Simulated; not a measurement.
# Phenol (C6H6O): single points with varied inputs, part 2 of 2

Gaussian basis; the settings change from run to run. The steps go on from the part before.

## Step 6: rPW86-PBE/ANO-RCC-VTZP

This run has a point charge of 2.00 e beside it, D4 dispersion, the search for lower states set to full.

File in.yaml:

```yaml
crystal:
  periodic: [false, false, false]
  atoms:
    - {symbol: O, position_ang: [0.043114, -2.135355, 1.276348]}
    - {symbol: C, position_ang: [0.028017, -0.971778, 0.579054]}
    - {symbol: C, position_ang: [1.234114, -0.518146, 0.058410]}
    - {symbol: C, position_ang: [1.267485, 0.664132, -0.660110]}
    - {symbol: C, position_ang: [0.110341, 1.403222, -0.867457]}
    - {symbol: C, position_ang: [-1.088380, 0.944222, -0.345075]}
    - {symbol: C, position_ang: [-1.135247, -0.238802, 0.376658]}
    - {symbol: H, position_ang: [-0.847029, -2.334547, 1.579076]}
    - {symbol: H, position_ang: [2.130567, -1.102662, 0.226229]}
    - {symbol: H, position_ang: [2.211675, 1.012222, -1.063539]}
    - {symbol: H, position_ang: [0.143890, 2.327623, -1.430823]}
    - {symbol: H, position_ang: [-2.000831, 1.509337, -0.497936]}
    - {symbol: H, position_ang: [-2.077417, -0.594369, 0.784065]}
basis:
  gaussian: {orbitals: ANO-RCC-VTZP, point_charges: [{charge: 2.00, position_ang: [5.060, -0.145, 0.684]}]}
hamiltonian: {xc: {name: rPW86-PBE}, dispersion: d4}
scf: {lower_state_search: full}
output: {forces: true}
```

Launch:

```sh
$ dft run in.yaml --threads 2 --pin off --events-out ev --progress --plain --max-ram 32768MiB --backend cuda --devices 0, --max-vram 18GiB
```

What it wrote, cut to the lines that bear on the results:

```text
Functional definition: rPW86-PBE
  name "rPW86-PBE"
  cite "Murray, Lee & Langreth, J. Chem. Theory Comput. 5, 2754 (2009) doi:10.1021/ct900365q"
  cite "Perdew, Burke & Ernzerhof, Phys. Rev. Lett. 77, 3865 (1996) doi:10.1103/PhysRevLett.77.3865"
  parent pbe
[...]
1808 factors; their error is unknown
[...]
mean field -8393.38903686 eV, -308.4513578612 hartree, gradient 3.6e-5 eV, S^2 0.000000; 1 other end points of the search recorded, 0 dependent functions left out
[...]
reference -8393.38921927 eV, -308.4513645647 hartree; 25, 25 occupied and 269, 269 virtual orbitals, 1808 factors
Total energy: -8393.76332722 eV, -308.4651127781 hartree
Relativity: scalar
Atom 0 at     0.043114    -2.135355     1.276348 Å, force     0.551462    -0.150819     0.056065 eV/Å
Atom 1 at     0.028017    -0.971778     0.579054 Å, force    -0.183762    -0.444968     0.441633 eV/Å
[...]
Atom 3 at     1.267485     0.664132    -0.660110 Å, force     0.197596     0.430499    -0.100612 eV/Å
Atom 4 at     0.110341     1.403222    -0.867457 Å, force     0.367753     0.464991    -0.311423 eV/Å
Atom 5 at    -1.088380     0.944222    -0.345075 Å, force    -0.410473     0.067794     0.062770 eV/Å
Atom 6 at    -1.135247    -0.238802     0.376658 Å, force    -0.306340     0.042540    -0.023689 eV/Å
Atom 7 at    -0.847029    -2.334547     1.579076 Å, force    -0.465344    -0.258691     0.215224 eV/Å
Atom 8 at     2.130567    -1.102662     0.226229 Å, force     0.690069    -0.431753    -0.047526 eV/Å
Atom 9 at     2.211675     1.012222    -1.063539 Å, force     0.258805     0.159123    -0.267447 eV/Å
Atom 10 at     0.143890     2.327623    -1.430823 Å, force     0.002131     0.019426    -0.062333 eV/Å
Atom 11 at    -2.000831     1.509337    -0.497936 Å, force    -0.023531     0.031310    -0.023940 eV/Å
Atom 12 at    -2.077417    -0.594369     0.784065 Å, force    -0.023743    -0.044987     0.004660 eV/Å
Dipole moment:    -1.409277     0.114269    -0.047762 e Å
```

Wall time 7 s (1 × H100 (card shared with other runs) with 2 threads of AMD EPYC 7R13, shared host); peak host memory 1.1 GiB.

Largest force 0.815 eV/Å, dipole 6.80 D.

## Step 7: wB97X-V/ANO-RCC-VTZP

Edit in.yaml of step 6 so:

```diff
@@ -17,5 +17,4 @@
 basis:
-  gaussian: {orbitals: ANO-RCC-VTZP, point_charges: [{charge: 2.00, position_ang: [5.060, -0.145, 0.684]}]}
-hamiltonian: {xc: {name: rPW86-PBE}, dispersion: d4}
-scf: {lower_state_search: full}
+  gaussian: {orbitals: ANO-RCC-VTZP}
+hamiltonian: {xc: {name: wB97X-V}}
 output: {forces: true}
```

Launched as before.

What it wrote:

```text
Functional definition: wB97X-V
  name "wB97X-V"
  cite "Mardirossian & Head-Gordon, Phys. Chem. Chem. Phys. 16, 9904 (2014) doi:10.1039/C3CP54374A"
  cite "Becke, J. Chem. Phys. 107, 8554 (1997) doi:10.1063/1.475007"
  cite "Vydrov & Van Voorhis, J. Chem. Phys. 133, 244103 (2010) doi:10.1063/1.3521275"
  parameter omega = 0.3/bohr
  parameter cx = 0.167
  parameter cx1 = 0.603
  parameter cx2 = 1.194
  parameter css0 = 0.556
  parameter css1 = -0.257
  parameter cos0 = 1.219
  parameter cos1 = -1.850
  parameter b = 6.0
  parameter c = 0.01
  exchange = spin_sum(e_x_unif_sr(omega)*poly(b97_u_x, 1 - cx, cx1, cx2)) + cx*exact_x_sr(omega) + exact_x_lr(omega)
  correlation = spin_sum(e_c_pw_same_spin*poly(b97_u_same, css0, css1))
      + integral(e_c_pw_opposite_spin*poly(b97_u_opposite, cos0, cos1)) + vv10(b, c)
1808 factors; their error is unknown
499 factors; integrals over basis functions are off by at most 2.3e-5 eV
mean field evaluation 1: about -8366.4138 eV, gradient 5.0e1 eV
mean field evaluation 2: about -8368.9682 eV, gradient 3.8e1 eV
mean field evaluation 4: about -8371.5786 eV, gradient 2.5e0 eV
mean field evaluation 8: about -8371.5950 eV, gradient 8.6e-2 eV
mean field evaluation 16: about -8371.5509 eV, gradient 1.2e-3 eV
mean field -8371.55092136 eV, -307.6488219188 hartree, gradient 3.6e-5 eV, S^2 0.000000; 0 other end points of the search recorded, 0 dependent functions left out
the calculation of the forces begins
reference -8371.55091832 eV, -307.6488218073 hartree; 25, 25 occupied and 269, 269 virtual orbitals, 1808 factors
Total energy: -8371.55091832 eV, -307.6488218073 hartree
Relativity: scalar
Atom 0 at     0.043114    -2.135355     1.276348 Å, force    -0.071979    -0.329506     0.213148 eV/Å
Atom 1 at     0.028017    -0.971778     0.579054 Å, force     0.020530     0.305690    -0.188051 eV/Å
Atom 2 at     1.234114    -0.518146     0.058410 Å, force     0.068149    -0.085501     0.037469 eV/Å
Atom 3 at     1.267485     0.664132    -0.660110 Å, force     0.094625     0.036659    -0.041745 eV/Å
Atom 4 at     0.110341     1.403222    -0.867457 Å, force    -0.006050     0.097417    -0.057444 eV/Å
Atom 5 at    -1.088380     0.944222    -0.345075 Å, force    -0.072011     0.065352    -0.024542 eV/Å
Atom 6 at    -1.135247    -0.238802     0.376658 Å, force    -0.081515    -0.081712     0.065783 eV/Å
Atom 7 at    -0.847029    -2.334547     1.579076 Å, force     0.043333    -0.025883     0.006640 eV/Å
Atom 8 at     2.130567    -1.102662     0.226229 Å, force     0.023069    -0.013246     0.003206 eV/Å
Atom 9 at     2.211675     1.012222    -1.063539 Å, force     0.019294     0.009190    -0.009326 eV/Å
Atom 10 at     0.143890     2.327623    -1.430823 Å, force     0.000996     0.020376    -0.012405 eV/Å
Atom 11 at    -2.000831     1.509337    -0.497936 Å, force    -0.018634     0.012073    -0.003442 eV/Å
Atom 12 at    -2.077417    -0.594369     0.784065 Å, force    -0.019807    -0.010909     0.010709 eV/Å
Dipole moment:    -0.262757     0.039473     0.030188 e Å
```

Run time: 9 s. Hardware: 1 × H100 (card shared with other runs) with 2 threads of AMD EPYC 7R13, shared host; peak host memory 1.3 GiB.

Largest force 0.399 eV/Å, dipole 1.28 D.

## Step 8: B2PLYP/pcseg-2

Options: atoms shaken by 0.15 Å, density fitting with def2-universal-jkfit, a grid of angular degree 23.

File in.yaml:

```yaml
crystal:
  periodic: [false, false, false]
  atoms:
    - {symbol: O, position_ang: [0.022214, -2.377687, 1.463514]}
    - {symbol: C, position_ang: [0.081170, -0.874454, 0.346143]}
    - {symbol: C, position_ang: [1.217951, -0.576533, 0.017047]}
    - {symbol: C, position_ang: [1.323984, 0.725195, -0.692296]}
    - {symbol: C, position_ang: [-0.044660, 1.338706, -0.856070]}
    - {symbol: C, position_ang: [-0.832914, 0.824675, -0.136599]}
    - {symbol: C, position_ang: [-1.179302, -0.338814, 0.542734]}
    - {symbol: H, position_ang: [-1.103866, -2.310489, 1.343874]}
    - {symbol: H, position_ang: [2.081251, -0.989538, 0.200627]}
    - {symbol: H, position_ang: [2.299833, 1.000062, -1.138199]}
    - {symbol: H, position_ang: [0.013475, 2.352345, -1.458322]}
    - {symbol: H, position_ang: [-2.063106, 1.406375, -0.818103]}
    - {symbol: H, position_ang: [-2.310082, -0.676899, 0.665696]}
basis:
  gaussian: {orbitals: pcseg-2, fitting: {mean_field: def2-universal-jkfit}, final_grid: {core_spheres: 8, valence_spheres: 7, degree: 23}}
hamiltonian: {xc: {name: B2PLYP}}
```

Launched as before.

What it wrote, cut to the lines that bear on the results:

```text
Functional definition: B2PLYP
  name "B2PLYP"
  cite "Grimme, J. Chem. Phys. 124, 034108 (2006) doi:10.1063/1.2148954"
  cite "Becke, Phys. Rev. A 38, 3098 (1988) doi:10.1103/PhysRevA.38.3098"
  cite "Lee, Yang & Parr, Phys. Rev. B 37, 785 (1988) doi:10.1103/PhysRevB.37.785"
[...]
635 factors; integrals over basis functions are off by at most 1.3e0 eV
[...]
mean field -8342.09354783 eV, -306.5662834087 hartree, gradient 2.5e-6 eV, S^2 0.000000; 0 other end points of the search recorded, 0 dependent functions left out
7 core orbitals not correlated: weight in the atoms' cores, before any rotation towards them, 1.000 or more for the frozen orbitals, at most 0.000 for the correlated occupied ones
reference -8342.09374973 eV, -306.5662908282 hartree; 18, 18 occupied and 269, 269 virtual orbitals, 635 factors
second order -41.33951129 eV of doubles, -0.00000000 eV of singles
Total energy: -8353.25541777 eV, -306.9764745633 hartree
```

It took 3.4 s on 1 × H100 (card shared with other runs) with 2 threads of AMD EPYC 7R13, shared host; peak host memory 1.1 GiB.

## Step 9: PBE-QIDH/def2-mTZVPP

Options: a point charge of -1.00 e beside it.

File in.yaml:

```yaml
crystal:
  periodic: [false, false, false]
  atoms:
    - {symbol: O, position_ang: [0.043114, -2.135355, 1.276348]}
    - {symbol: C, position_ang: [0.028017, -0.971778, 0.579054]}
    - {symbol: C, position_ang: [1.234114, -0.518146, 0.058410]}
    - {symbol: C, position_ang: [1.267485, 0.664132, -0.660110]}
    - {symbol: C, position_ang: [0.110341, 1.403222, -0.867457]}
    - {symbol: C, position_ang: [-1.088380, 0.944222, -0.345075]}
    - {symbol: C, position_ang: [-1.135247, -0.238802, 0.376658]}
    - {symbol: H, position_ang: [-0.847029, -2.334547, 1.579076]}
    - {symbol: H, position_ang: [2.130567, -1.102662, 0.226229]}
    - {symbol: H, position_ang: [2.211675, 1.012222, -1.063539]}
    - {symbol: H, position_ang: [0.143890, 2.327623, -1.430823]}
    - {symbol: H, position_ang: [-2.000831, 1.509337, -0.497936]}
    - {symbol: H, position_ang: [-2.077417, -0.594369, 0.784065]}
basis:
  gaussian: {orbitals: def2-mTZVPP, point_charges: [{charge: -1.00, position_ang: [4.879, -0.488, -0.734]}]}
hamiltonian: {xc: {name: PBE-QIDH}}
```

Launch:

```sh
$ dft run in.yaml --threads 2 --pin off --events-out ev --progress --plain --max-ram 32768MiB --backend cpu
```

What it wrote, cut to the lines that bear on the results:

```text
Functional definition: PBE-QIDH
  name "PBE-QIDH"
  cite "Brémond, Sancho-García, Pérez-Jiménez & Adamo, J. Chem. Phys. 141, 031101 (2014) doi:10.1063/1.4890314"
  cite "Perdew, Burke & Ernzerhof, Phys. Rev. Lett. 77, 3865 (1996) doi:10.1103/PhysRevLett.77.3865"
[...]
1556 factors; integrals over basis functions are off by at most 1.2e-3 eV
[...]
mean field -8346.47274436 eV, -306.7272159127 hartree, gradient 1.1e-6 eV, S^2 0.000000; 0 other end points of the search recorded, 0 dependent functions left out
7 core orbitals not correlated: weight in the atoms' cores, before any rotation towards them, 1.000 or more for the frozen orbitals, at most 0.000 for the correlated occupied ones
reference -8346.47275541 eV, -306.7272163188 hartree; 18, 18 occupied and 143, 143 virtual orbitals, 1556 factors
second order -31.50474994 eV of doubles, -0.00000000 eV of singles
Total energy: -8356.97433872 eV, -307.1131423874 hartree
```

Wall time 6.5 s (2 threads of AMD EPYC 7R13, shared host).

## Step 10: PBE0/def2-SVPD

Set apart from the defaults: the search for lower states set to off.

Edit in.yaml of step 9 so:

```diff
@@ -17,3 +17,4 @@
 basis:
-  gaussian: {orbitals: def2-mTZVPP, point_charges: [{charge: -1.00, position_ang: [4.879, -0.488, -0.734]}]}
-hamiltonian: {xc: {name: PBE-QIDH}}
+  gaussian: {orbitals: def2-SVPD}
+hamiltonian: {xc: {name: PBE0}}
+scf: {lower_state_search: off}
```

Launched as before.

What it wrote, cut to the lines that bear on the results:

```text
Functional definition: PBE0
  name "PBE0"
  cite "Adamo & Barone, J. Chem. Phys. 110, 6158 (1999) doi:10.1063/1.478522"
  cite "Perdew, Burke & Ernzerhof, Phys. Rev. Lett. 77, 3865 (1996) doi:10.1103/PhysRevLett.77.3865"
  parent pbe
[...]
1583 factors; their error is unknown
[...]
mean field -8351.44669636 eV, -306.9100052775 hartree, gradient 2.8e-6 eV, S^2 0.000000; 0 other end points of the search recorded, 0 dependent functions left out
reference -8351.44673029 eV, -306.9100065242 hartree; 25, 25 occupied and 166, 166 virtual orbitals, 1583 factors
Total energy: -8351.44673029 eV, -306.9100065242 hartree
Checks for a lower state left out: stability, starts, cluster_reference, orbital_swaps, neighbouring_geometries, increment
```

Run time: 3 s. Hardware: 2 threads of AMD EPYC 7R13, shared host.

## Step 11: All runs side by side

```
                 level  charge  multiplicity               geometry  functions  energy (eV)   time
        PBE/cc-pVTZ-DK       0             1                relaxed        294    -8363.515   12 s
      RPBE/aug-cc-pVDZ       0             1                relaxed        215    -8370.004    6 s
       revPBE0/pcseg-2      -1             2                relaxed        294    -8365.261   13 s
         wB97X/cc-pVTZ       1             2  relaxed, point charge        294    -8361.003    7 s
rPW86-PBE/ANO-RCC-VTZP       0             1  relaxed, point charge        294    -8393.763    7 s
  wB97X-V/ANO-RCC-VTZP       0             1                relaxed        294    -8371.551    9 s
        B2PLYP/pcseg-2       0             1                 shaken        294    -8353.255  3.4 s
  PBE-QIDH/def2-mTZVPP       0             1  relaxed, point charge        168    -8356.974  6.5 s
        PBE0/def2-SVPD       0             1                relaxed        191    -8351.447    3 s
```

## Step 12: Results

The summary covers parts 1 to 2.

```
                                         quantity                  value
                                             runs                      9
                                         quickest    PBE0/def2-SVPD, 3 s
                                          slowest  revPBE0/pcseg-2, 13 s
spread of total energies, same state and geometry                20.1 eV
                  dipole, same state and geometry         1.23 to 1.28 D
```

In words: The jobs differ in tasks and options as well as level. At the PBE0-D4/def2-TZVP geometry and in the same state, runs without warnings or point charges leave forces up to 1.12 eV/Å (RPBE/aug-cc-pVDZ). At that geometry and state the dipole changes by 4 % between the lowest and highest value.
